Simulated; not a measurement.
# AlSF (triplet): relaxing a cheap start

Aim: relax a generated start of AlSF (triplet) and see which bonds hold.

Method: UKS PBE0/def2-TZVP; program: unnamed code, Gaussian basis.

### Step 1. Where the work starts

3 atoms, charge 0, spin multiplicity 3.

Atoms are counted from 1 here; the program's logs count them from 0.

Bond lengths: Al1–S2 2.241 Å, Al1–F3 1.657 Å. Angles: S2–Al1–F3 125.1°.

Coordinates:

```tsv
atom	x (Å)	y (Å)	z (Å)
Al1	-0.0986	-0.7575	-0.0062
S2	-0.7978	1.3719	0.0109
F3	1.4866	-1.2397	-0.0096
```

The start was built by rule and, where that kept it together, relaxed with GFN2-xTB. Sticks and bond lists go by distance. 

### Step 2. Relaxation

in.yaml reads:

```yaml
crystal:
  periodic: [false, false, false]
  atoms:
    - {symbol: Al, position_ang: [-0.098626, -0.757515, -0.006171]}
    - {symbol: S, position_ang: [-0.797839, 1.371922, 0.010881]}
    - {symbol: F, position_ang: [1.486640, -1.239670, -0.009601]}
basis:
  gaussian: {orbitals: def2-TZVP}
magnetization: {spin_polarized: true, initial_magnetization: 2}
hamiltonian: {xc: pbe0}
relax: {f_tol: 0.004, max_steps: 80}
```

The run is started by

```sh
> dft run in.yaml --threads 1 --pin off --events-out ev --progress --plain --max-ram 2176MiB
```

Log (excerpt; [...] marks lines left out):

```text
Functional definition: PBE0
  name "PBE0"
  cite "Adamo & Barone, J. Chem. Phys. 110, 6158 (1999) doi:10.1063/1.478522"
  cite "Perdew, Burke & Ernzerhof, Phys. Rev. Lett. 77, 3865 (1996) doi:10.1103/PhysRevLett.77.3865"
  parent pbe
[...]
706 factors; their error is unknown
[...]
mean field -20142.25914950 eV, -740.2143708305 hartree, gradient 9.8e-6 eV, S^2 2.006781; 1 other end points of the search recorded, 0 dependent functions left out
[...]
reference -20142.25917470 eV, -740.2143717566 hartree; 20, 18 occupied and 85, 87 virtual orbitals, 706 factors
relax step   1: F+E_penalty+E_count = -20142.25914950 eV  Δ(F+E_penalty+E_count) = +0.000e0 eV  max|allowed force component| = 2.770e-1 eV/Å  Δτ_max = 0.0000 Å  (59 SCF iters, accepted)
[...]
relax step   4: F+E_penalty+E_count = -20142.30247999 eV  Δ(F+E_penalty+E_count) = -1.139e-3 eV  max|allowed force component| = 1.095e-2 eV/Å  Δτ_max = 0.0093 Å  (50 SCF iters, accepted)
[...]
relax step   5: F+E_penalty+E_count = -20142.30248480 eV  Δ(F+E_penalty+E_count) = -4.811e-6 eV  max|allowed force component| = 4.699e-4 eV/Å  Δτ_max = 0.0004 Å  (37 SCF iters, accepted)
706 factors; their error is unknown
[...]
mean field -20142.30248480 eV, -740.2159633733 hartree, gradient 7.5e-6 eV, S^2 2.006564; 2 other end points of the search recorded, 0 dependent functions left out
[...]
reference -20142.30250963 eV, -740.2159642859 hartree; 20, 18 occupied and 85, 87 virtual orbitals, 706 factors
Total energy: -20142.30250963 eV, -740.2159642859 hartree
Atom 0 at    -0.167804    -0.827301    -0.006758 Å, force     0.000315    -0.000470    -0.000004 eV/Å
Atom 1 at    -0.701493     1.321549     0.010502 Å, force    -0.000004     0.000315     0.000003 eV/Å
Atom 2 at     1.459472    -1.119511    -0.008635 Å, force    -0.000311     0.000155     0.000001 eV/Å
Dipole moment:    -0.311746    -0.161588    -0.001404 e Å
```

Wall time 41 s (1 thread of Arm Neoverse V2, shared host); peak memory 0.29 GiB.

Step by step:

```tsv
step	energy from step 1 (eV)	largest force component (eV/Å)
1	0.0000	0.2770
2	-0.0391	0.3147
3	-0.0422	0.1847
4	-0.0433	0.0110
5	-0.0433	0.0005
```

Bond lengths before and after, largest changes first:

```tsv
bond	before (Å)	after (Å)	change (Å)
Al1–S2	2.241	2.214	-0.027
Al1–F3	1.657	1.653	-0.004
```

Mulliken charges at the end point, from the report:

```tsv
atom	value (e)
Al1	0.49
S2	-0.17
F3	-0.32
```

At the end: Bond lengths: Al1–S2 2.214 Å, Al1–F3 1.653 Å. Angles: S2–Al1–F3 114.1°.

### Step 3. Results

| quantity | value |
| --- | --- |
| steps | 5 |
| energy gained | 0.043 eV |
| shift from the start (rms) | 0.111 Å |
| total energy | -20142.3025 eV |
| dipole moment | 1.69 D |
| ⟨S²⟩ | 2.007 |

**Reading.** The bonds of the start are those of the end. Al1–S2 went from 2.241 to 2.214 Å. No vibrations were run, so this is a stationary point, not a proven minimum, and this spin need not be the ground state's.
